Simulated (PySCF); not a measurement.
# LiO (lithium oxide) at UB3LYP/6-31G(d) (spherical functions)

What is the vertical doublet–quartet gap of LiO (lithium oxide) at UB3LYP/6-31G* (spherical functions)? Input form: a Python script.

The calculation is run with PySCF 2.14.0.

4 further runs of the same task are left out: 4 set aside as unsound or not needed.

## (1) The system as given

LiO has 2 atoms, charge 0, and is taken as a doublet. As SMILES, `[Li][O]`. The coordinates come from a PBE0-D4/def2-TZVP relaxation.

Bond lengths: Li1–O2 1.681 Å.

## (2) A single-point energy at UB3LYP/6-31G(d) (spherical functions)

input.py

```python
from pyscf import gto, dft

mol = gto.M(
    atom='''
Li       0.000000       0.000000      -0.057440
O        0.000000       0.000000       1.623240
''',
    verbose=3,
    max_memory=1860,
    spin=1,
    basis='6-31g*',
)

myscf = dft.UKS(mol)
myscf.xc = 'b3lyp'
myscf.conv_tol = 1e-10
myscf.grids.level = 5
myscf.kernel()
if not myscf.converged:
    myscf = myscf.newton().run(myscf.mo_coeff, myscf.mo_occ)

e_final = myscf.e_tot
print('E(%s) = %.9f' % ('B3LYP', e_final))
```

The run is started by

```bash
$ OMP_NUM_THREADS=1 python input.py
```

The log of the run:

```text
converged SCF energy = -82.6797867459744  <S^2> = 0.75420296  2S+1 = 2.0041986
E(B3LYP) = -82.679786746
```

It took 3.3 s on 1 thread of Arm Neoverse V2, shared host; peak memory 0.2 GiB.

## (3) The quartet at the same level

start.xyz

```xyz
2
LiO
Li     0.000000     0.000000    -0.057440
O      0.000000     0.000000     1.623240
```

input.py

```python
from pyscf import gto, dft

mol = gto.M(
    atom='start.xyz',
    spin=3,
    verbose=4,
    basis='6-31g*',
    max_memory=1860,
)

mf = dft.UKS(mol)
mf.xc = 'b3lyp'
mf.grids.level = 5
mf.conv_tol = 1e-10
mf.kernel()
if not mf.converged:
    mf = mf.newton().run(mf.mo_coeff, mf.mo_occ)

etot = mf.e_tot
print('E(%s) = %.9f' % ('B3LYP', etot))
```

The run is started by

```bash
$ OMP_NUM_THREADS=1 python input.py
```

The log of the run:

```text
PySCF version 2.14.0

[INPUT] num. atoms = 2
[INPUT] num. electrons = 11
[INPUT] charge = 0
[INPUT] spin (= nelec alpha-beta = 2S) = 3
[INPUT] symmetry False subgroup None
[INPUT] Mole.unit = angstrom
[INPUT] Symbol           X                Y                Z      unit          X                Y                Z       unit  Magmom
[INPUT]  1 Li     0.000000000000   0.000000000000  -0.057440000000 AA    0.000000000000   0.000000000000  -0.108545868595 Bohr   0.0
[INPUT]  2 O      0.000000000000   0.000000000000   1.623240000000 AA    0.000000000000   0.000000000000   3.067479034439 Bohr   0.0

nuclear repulsion = 7.55661581150487
number of shells = 12
number of NR pGTOs = 54
number of NR cGTOs = 28
basis = 6-31g*
ecp = {}

******** <class 'pyscf.dft.uks.UKS'> ********
method = UKS
initial guess = minao
damping factor = 0
level_shift factor = 0
DIIS = <class 'pyscf.scf.diis.CDIIS'>
diis_start_cycle = 1
diis_space = 8
diis_damp = 0
SCF conv_tol = 1e-10
SCF conv_tol_grad = None
SCF max_cycles = 50
direct_scf = True
direct_scf_tol = 1e-13
number electrons alpha = 7  beta = 4
XC library pyscf.dft.libxc version 7.0.0
    S. Lehtola, C. Steigemann, M. J.T. Oliveira, and M. A.L. Marques.,  SoftwareX 7, 1–5 (2018)
XC functionals = b3lyp
    P. J. Stephens, F. J. Devlin, C. F. Chabalowski, and M. J. Frisch.,  J. Phys. Chem. 98, 11623 (1994)
radial grids:
    Treutler-Ahlrichs [JCP 102, 346 (1995); DOI:10.1063/1.469408] (M4) radial grids

becke partition: Becke, JCP 88, 2547 (1988); DOI:10.1063/1.454033
pruning grids: <function nwchem_prune>
grids dens level: 5
symmetrized grids: False
atomic radii adjust function: <function treutler_atomic_radii_adjust>
small_rho_cutoff = 0
Set gradient conv threshold to 1e-05
tot grids = 84552
init E= -82.4868497400406
[... the frontier-level lines of each cycle are left out ...]


cycle= 1 E= -82.5274037829139  delta_E= -0.0406  |g|= 0.112  |ddm|= 1.02


cycle= 2 E= -82.5334498598026  delta_E= -0.00605  |g|= 0.0728  |ddm|= 0.168


cycle= 3 E= -82.5356432529113  delta_E= -0.00219  |g|= 0.0123  |ddm|= 0.0687


cycle= 4 E= -82.535728960563  delta_E= -8.57e-05  |g|= 0.000935  |ddm|= 0.0147


cycle= 5 E= -82.5357296887968  delta_E= -7.28e-07  |g|= 0.000157  |ddm|= 0.00146


cycle= 6 E= -82.5357297053657  delta_E= -1.66e-08  |g|= 1.82e-05  |ddm|= 0.000201


cycle= 7 E= -82.5357297056322  delta_E= -2.66e-10  |g|= 9.15e-07  |ddm|= 3.66e-05


cycle= 8 E= -82.5357297056329  delta_E= -7.11e-13  |g|= 4.6e-08  |ddm|= 3.07e-06


Extra cycle  E= -82.5357297056329  delta_E= -5.68e-14  |g|= 1.42e-08  |ddm|= 2.61e-07
converged SCF energy = -82.5357297056329  <S^2> = 3.7527011  2S+1 = 4.0013503
E(B3LYP) = -82.535729706
```

It took 2.7 s on 1 thread of Arm Neoverse V2, shared host; peak memory 0.2 GiB.

## (4) Summary of results

At UB3LYP/6-31G* (spherical functions):

| quantity | value |
| --- | --- |
| doublet: total energy | -82.67979 Eh |
| doublet: dipole moment | 5.96 D |
| doublet: HOMO energy (highest over α and β) | -5.30 eV |
| doublet: LUMO energy (lowest over α and β) | -1.97 eV |
| doublet: ⟨S²⟩ | 0.754 |
| quartet: total energy | -82.53573 Eh |
| quartet: dipole moment | 2.82 D |
| quartet: HOMO energy (highest over α and β) | -3.07 eV |
| quartet: ⟨S²⟩ | 3.753 |
| vertical energy of the quartet above the doublet | 3.920 eV |

At this shape the quartet lies 3.92 eV (378 kJ/mol) above the doublet.
